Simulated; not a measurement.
# NH4+ (singlet): wave-function methods side by side at scale of all distances = 1.283, 6-31G, part 2 of 2

Gaussian basis; 6-31G, core rule «outside noble gas», up to 1 orbitals frozen.

### Step 9. CASSCF and MRCISD+Q, 2 electrons in 2 orbitals

Contents of in.yaml:

```yaml
crystal:
  periodic: [false, false, false]
  atoms:
    - {symbol: N, position_ang: [0.000000, 0.000000, 0.000000]}
    - {symbol: H, position_ang: [0.757410, 0.759924, 0.757244]}
    - {symbol: H, position_ang: [-0.760718, -0.754720, 0.759131]}
    - {symbol: H, position_ang: [-0.755665, 0.756454, -0.762444]}
    - {symbol: H, position_ang: [0.758973, -0.761658, -0.753931]}
basis:
  gaussian: {orbitals: 6-31G}
total_charge: 1
correlation: {method: fic_mrcisd_q, electrons: outside_noble_gas, active_space: {window: {electrons: 2, orbitals: 2}}}
```

Run with:

```console
dft run in.yaml --threads 1 --pin off --events-out ev --progress --plain --max-ram 2393MiB
```

Log:

```text
Functional definition: HF
  name "HF"
  cite "Fock, Z. Phys. 61, 126 (1930) doi:10.1007/BF01340294"
  parent pbe
  exchange = exact_x
  correlation = 0
260 factors; integrals over basis functions are off by at most 2.3e-4 eV
mean field evaluation 1: about -1528.5930 eV, gradient 4.6e1 eV
mean field evaluation 2: about -1528.5913 eV, gradient 4.6e1 eV
mean field evaluation 4: about -1533.0020 eV, gradient 8.6e-1 eV
mean field evaluation 8: about -1533.0042 eV, gradient 5.7e-5 eV
mean field -1533.00416677 eV, -56.3368640213 hartree, gradient 2.5e-6 eV, S^2 0.000000; 0 other end points of the search recorded, 0 dependent functions left out
reference -1533.00416677 eV, -56.3368640213 hartree; 5, 5 occupied and 12, 12 virtual orbitals, 260 factors
state -1533.74758993 eV, -56.3641843185 hartree
contracted CI cycle   1: correlation 0.00000000 eV, 0.0000000000 hartree, residual 1.56e1 eV
contracted CI cycle   2: correlation -3.41257388 eV, -0.1254097771 hartree, residual 3.68e0 eV
contracted CI cycle   3: correlation -3.68935458 eV, -0.1355812799 hartree, residual 1.26e0 eV
contracted CI cycle   4: correlation -3.71854536 eV, -0.1366540215 hartree, residual 3.12e-1 eV
contracted CI cycle   5: correlation -3.72046134 eV, -0.1367244325 hartree, residual 1.00e-1 eV
contracted CI cycle   6: correlation -3.72066964 eV, -0.1367320873 hartree, residual 3.12e-2 eV
contracted CI cycle   7: correlation -3.72068718 eV, -0.1367327320 hartree, residual 9.20e-3 eV
contracted CI cycle   8: correlation -3.72068864 eV, -0.1367327855 hartree, residual 2.79e-3 eV
contracted CI cycle   9: correlation -3.72068878 eV, -0.1367327907 hartree, residual 9.41e-4 eV
state -1533.74758993 eV, -56.3641843185 hartree; corrected -1537.73935602 eV, -56.5108790164 hartree
Total energy: -1537.73935602 eV, -56.5108790164 hartree
```

Wall time 0.33 s (1 thread of AMD EPYC 7R43, shared host).

From the report: 4 determinants; active occupations 1.96, 0.04.

### Step 10. CASSCF and NEVPT2, 2 electrons in 2 orbitals

Changes to in.yaml since step 9:

```diff
@@ -11,2 +11,2 @@
 total_charge: 1
-correlation: {method: fic_mrcisd_q, electrons: outside_noble_gas, active_space: {window: {electrons: 2, orbitals: 2}}}
+correlation: {method: sc_nevpt2, electrons: outside_noble_gas, active_space: {window: {electrons: 2, orbitals: 2}}}
```

Same command.

Log:

```text
Functional definition: HF
  name "HF"
  cite "Fock, Z. Phys. 61, 126 (1930) doi:10.1007/BF01340294"
  parent pbe
  exchange = exact_x
  correlation = 0
260 factors; integrals over basis functions are off by at most 2.3e-4 eV
mean field evaluation 1: about -1528.5930 eV, gradient 4.6e1 eV
mean field evaluation 2: about -1528.5913 eV, gradient 4.6e1 eV
mean field evaluation 4: about -1533.0020 eV, gradient 8.6e-1 eV
mean field evaluation 8: about -1533.0042 eV, gradient 5.7e-5 eV
mean field -1533.00416677 eV, -56.3368640213 hartree, gradient 2.5e-6 eV, S^2 0.000000; 0 other end points of the search recorded, 0 dependent functions left out
reference -1533.00416677 eV, -56.3368640213 hartree; 5, 5 occupied and 12, 12 virtual orbitals, 260 factors
state -1533.74758993 eV, -56.3641843185 hartree
state -1533.74758993 eV, -56.3641843185 hartree; corrected -1537.28031730 eV, -56.4940096547 hartree
Total energy: -1537.28031730 eV, -56.4940096547 hartree
```

It took 0.18 s on 1 thread of AMD EPYC 7R43, shared host.

From the report: 4 determinants; active occupations 1.96, 0.04.

### Step 11. CASSCF and MRCISD+Q, 8 electrons in 8 orbitals

Changes to in.yaml since step 10:

```diff
@@ -11,2 +11,2 @@
 total_charge: 1
-correlation: {method: sc_nevpt2, electrons: outside_noble_gas, active_space: {window: {electrons: 2, orbitals: 2}}}
+correlation: {method: fic_mrcisd_q, electrons: outside_noble_gas, active_space: {window: {electrons: 8, orbitals: 8}, shells: [{species: H, l: s, shell: 1}, {species: "N", l: s, shell: 2}, {species: "N", l: p, shell: 2}]}}
```

Same command.

Log:

```text
Functional definition: HF
  name "HF"
  cite "Fock, Z. Phys. 61, 126 (1930) doi:10.1007/BF01340294"
  parent pbe
  exchange = exact_x
  correlation = 0
404 factors; integrals over basis functions are off by at most 6.0e-8 eV
mean field evaluation 1: about -1528.5930 eV, gradient 4.6e1 eV
mean field evaluation 2: about -1528.5913 eV, gradient 4.6e1 eV
mean field evaluation 4: about -1533.0021 eV, gradient 8.6e-1 eV
mean field evaluation 8: about -1533.0043 eV, gradient 5.7e-5 eV
mean field -1533.00427244 eV, -56.3368679045 hartree, gradient 2.6e-6 eV, S^2 0.000000; 0 other end points of the search recorded, 0 dependent functions left out
reference -1533.00427244 eV, -56.3368679045 hartree; 5, 5 occupied and 12, 12 virtual orbitals, 404 factors
state -1537.06602254 eV, -56.4861344674 hartree
contracted CI cycle   1: correlation 0.00000000 eV, 0.0000000000 hartree, residual 6.84e0 eV
contracted CI cycle   2: correlation -0.66838584 eV, -0.0245627267 hartree, residual 1.43e0 eV
contracted CI cycle   3: correlation -0.69717991 eV, -0.0256208891 hartree, residual 2.71e-1 eV
contracted CI cycle   4: correlation -0.69811647 eV, -0.0256553072 hartree, residual 5.38e-2 eV
contracted CI cycle   5: correlation -0.69815328 eV, -0.0256566599 hartree, residual 1.11e-2 eV
contracted CI cycle   6: correlation -0.69815462 eV, -0.0256567090 hartree, residual 2.39e-3 eV
contracted CI cycle   7: correlation -0.69815468 eV, -0.0256567113 hartree, residual 5.15e-4 eV
state -1537.06602254 eV, -56.4861344674 hartree; corrected -1537.77217444 eV, -56.5120850714 hartree
Total energy: -1537.77217444 eV, -56.5120850714 hartree
Checks for a lower state left out: starts, orbital_swaps
```

It took 3.2 s on 1 thread of AMD EPYC 7R43, shared host.

From the report: 1,284 determinants; active occupations 1.97, 1.95, 1.95, 1.95, 0.05, 0.05, 0.05, 0.04.

### Step 12. CASSCF and NEVPT4(SD), 8 electrons in 8 orbitals

Changes to in.yaml since step 11:

```diff
@@ -11,2 +11,2 @@
 total_charge: 1
-correlation: {method: fic_mrcisd_q, electrons: outside_noble_gas, active_space: {window: {electrons: 8, orbitals: 8}, shells: [{species: H, l: s, shell: 1}, {species: "N", l: s, shell: 2}, {species: "N", l: p, shell: 2}]}}
+correlation: {method: fic_nevpt4_sd, electrons: outside_noble_gas, active_space: {window: {electrons: 8, orbitals: 8}, shells: [{species: H, l: s, shell: 1}, {species: "N", l: s, shell: 2}, {species: "N", l: p, shell: 2}]}}
```

Launched as before.

Log:

```text
Functional definition: HF
  name "HF"
  cite "Fock, Z. Phys. 61, 126 (1930) doi:10.1007/BF01340294"
  parent pbe
  exchange = exact_x
  correlation = 0
404 factors; integrals over basis functions are off by at most 6.0e-8 eV
mean field evaluation 1: about -1528.5930 eV, gradient 4.6e1 eV
mean field evaluation 2: about -1528.5913 eV, gradient 4.6e1 eV
mean field evaluation 4: about -1533.0021 eV, gradient 8.6e-1 eV
mean field evaluation 8: about -1533.0043 eV, gradient 5.7e-5 eV
mean field -1533.00427244 eV, -56.3368679045 hartree, gradient 2.6e-6 eV, S^2 0.000000; 0 other end points of the search recorded, 0 dependent functions left out
reference -1533.00427244 eV, -56.3368679045 hartree; 5, 5 occupied and 12, 12 virtual orbitals, 404 factors
state -1537.06602254 eV, -56.4861344674 hartree
state -1537.06602254 eV, -56.4861344674 hartree; corrected -1537.75741830 eV, -56.5115427931 hartree
Total energy: -1537.75741830 eV, -56.5115427931 hartree
Checks for a lower state left out: starts, orbital_swaps
```

Run time: 2.5 s. Hardware: 1 thread of AMD EPYC 7R43, shared host.

From the report: 1,284 determinants; active occupations 1.97, 1.95, 1.95, 1.95, 0.05, 0.05, 0.05, 0.04.

### Step 13. CASSCF and NEVPT2, 8 electrons in 8 orbitals

Changes to in.yaml since step 12:

```diff
@@ -11,2 +11,2 @@
 total_charge: 1
-correlation: {method: fic_nevpt4_sd, electrons: outside_noble_gas, active_space: {window: {electrons: 8, orbitals: 8}, shells: [{species: H, l: s, shell: 1}, {species: "N", l: s, shell: 2}, {species: "N", l: p, shell: 2}]}}
+correlation: {method: sc_nevpt2, electrons: outside_noble_gas, active_space: {window: {electrons: 8, orbitals: 8}, shells: [{species: H, l: s, shell: 1}, {species: "N", l: s, shell: 2}, {species: "N", l: p, shell: 2}]}}
```

Launched as before.

Log:

```text
Functional definition: HF
  name "HF"
  cite "Fock, Z. Phys. 61, 126 (1930) doi:10.1007/BF01340294"
  parent pbe
  exchange = exact_x
  correlation = 0
404 factors; integrals over basis functions are off by at most 6.0e-8 eV
mean field evaluation 1: about -1528.5930 eV, gradient 4.6e1 eV
mean field evaluation 2: about -1528.5913 eV, gradient 4.6e1 eV
mean field evaluation 4: about -1533.0021 eV, gradient 8.6e-1 eV
mean field evaluation 8: about -1533.0043 eV, gradient 5.7e-5 eV
mean field -1533.00427244 eV, -56.3368679045 hartree, gradient 2.6e-6 eV, S^2 0.000000; 0 other end points of the search recorded, 0 dependent functions left out
reference -1533.00427244 eV, -56.3368679045 hartree; 5, 5 occupied and 12, 12 virtual orbitals, 404 factors
state -1537.06602254 eV, -56.4861344674 hartree
state -1537.06602254 eV, -56.4861344674 hartree; corrected -1537.62446435 eV, -56.5066568256 hartree
Total energy: -1537.62446435 eV, -56.5066568256 hartree
Checks for a lower state left out: starts, orbital_swaps
```

It took 3.1 s on 1 thread of AMD EPYC 7R43, shared host.

From the report: 1,284 determinants; active occupations 1.97, 1.95, 1.95, 1.95, 0.05, 0.05, 0.05, 0.04.

### Step 14. Full CI

Changes to in.yaml since step 13:

```diff
@@ -11,2 +11,2 @@
 total_charge: 1
-correlation: {method: sc_nevpt2, electrons: outside_noble_gas, active_space: {window: {electrons: 8, orbitals: 8}, shells: [{species: H, l: s, shell: 1}, {species: "N", l: s, shell: 2}, {species: "N", l: p, shell: 2}]}}
+correlation: {method: fci, electrons: outside_noble_gas}
```

Same command.

Log:

```text
Functional definition: HF
  name "HF"
  cite "Fock, Z. Phys. 61, 126 (1930) doi:10.1007/BF01340294"
  parent pbe
  exchange = exact_x
  correlation = 0
404 factors; integrals over basis functions are off by at most 6.0e-8 eV
mean field evaluation 1: about -1528.5930 eV, gradient 4.6e1 eV
mean field evaluation 2: about -1528.5913 eV, gradient 4.6e1 eV
mean field evaluation 4: about -1533.0021 eV, gradient 8.6e-1 eV
mean field evaluation 8: about -1533.0043 eV, gradient 5.7e-5 eV
mean field -1533.00427244 eV, -56.3368679045 hartree, gradient 2.6e-6 eV, S^2 0.000000; 0 other end points of the search recorded, 0 dependent functions left out
1 core orbitals not correlated: weight in the atoms' cores, before any rotation towards them, 1.000 or more for the frozen orbitals, at most 0.000 for the correlated occupied ones
reference -1533.00427244 eV, -56.3368679045 hartree; 4, 4 occupied and 12, 12 virtual orbitals, 404 factors
state -1537.77644634 eV, -56.5122420606 hartree
Total energy: -1537.77644634 eV, -56.5122420606 hartree
```

It took 2.6 s on 1 thread of AMD EPYC 7R43, shared host.

From the report: 828,944 determinants, symmetry A1.

### Step 15. How many determinants matter

Natural occupations of the FCI state about the gap (report; correlated orbitals 1 to 10): 1.971, 1.942, 1.942, 1.942, 0.048, 0.048, 0.048, 0.043, 0.004, 0.004. The count of effectively unpaired electrons, Σ n²(2 − n)², is 0.08; a single determinant of this spin has 0.

### Step 16. The ladder

The yardstick is full CI for this spin, exact in this basis with these frozen cores. Rows without a time come out of other runs: HF, MP2 and CCSD of CCSD(T), CCSDT of CCSDT(Q), CASSCF and MRCISD of the multireference runs.

Differences are taken before rounding.

```
            method  energy from the lowest RHF (meV)  from FCI (meV)    time
               RHF                               0.0         +4772.3        
              RMP2                           -4161.4          +610.9        
              CISD                           -4345.4          +426.9  0.18 s
             RCCSD                           -4659.4          +112.8        
          RCCSD(T)                           -4750.7           +21.6  0.18 s
           BCCD(T)                           -4749.7           +22.6  0.21 s
            RCCSDT                           -4754.3           +17.9        
            CISDTQ                           -4750.4           +21.9  0.78 s
         RCCSDT(Q)                           -4773.3            -1.0  0.45 s
           RCCSDTQ                           -4770.5            +1.8   2.4 s
       CASSCF pair                            -743.4         +4028.9        
       NEVPT2 pair                           -4276.2          +496.1  0.18 s
       MRCISD pair                           -4464.1          +308.2        
     MRCISD+Q pair                           -4735.2           +37.1  0.33 s
    CASSCF valence                           -4061.9          +710.4        
    NEVPT2 valence                           -4620.3          +152.0   3.1 s
NEVPT4(SD) valence                           -4753.3           +19.0   2.5 s
    MRCISD valence                           -4760.0           +12.3        
  MRCISD+Q valence                           -4768.0            +4.3   3.2 s
               FCI                           -4772.3               0   2.6 s
```

Among the levels timed on like hardware and quicker than the yardstick, those that no quicker one beats, quickest first: RCCSD(T) (0.18 s, +21.6 meV); RCCSDT(Q) (0.45 s, -1.0 meV). Runs this short are mostly start-up, so their order is noise.

### Step 17. What came out

What follows sums up all 2 parts.

| quantity | value |
| --- | --- |
| FCI below the RHF energy | -4.7723 eV |
| RMP2 from FCI | +610.9 meV |
| RCCSD from FCI | +112.8 meV |
| RCCSD(T) from FCI | +21.6 meV |
| RCCSDT(Q) from FCI | -1.0 meV |
| NEVPT2 pair from FCI | +496.1 meV |
| MRCISD+Q pair from FCI | +37.1 meV |
| NEVPT2 valence from FCI | +152.0 meV |
| levels within 1 kcal/mol (43 meV) | RCCSD(T), BCCD(T), RCCSDT, CISDTQ, RCCSDT(Q), RCCSDTQ, MRCISD+Q pair, NEVPT4(SD) valence, MRCISD valence, MRCISD+Q valence |
| T1 diagnostic | 0.015 |
| effectively unpaired electrons | 0.08 |

RCCSD(T) lands +21.6 meV from the yardstick (0.5 % of the correlation energy). One determinant dominates. Of the multireference levels listed MRCISD+Q valence comes nearest in total energy (+4.3 meV), which doesn't show that its space is the better one. These misses are within one basis, not against nature.
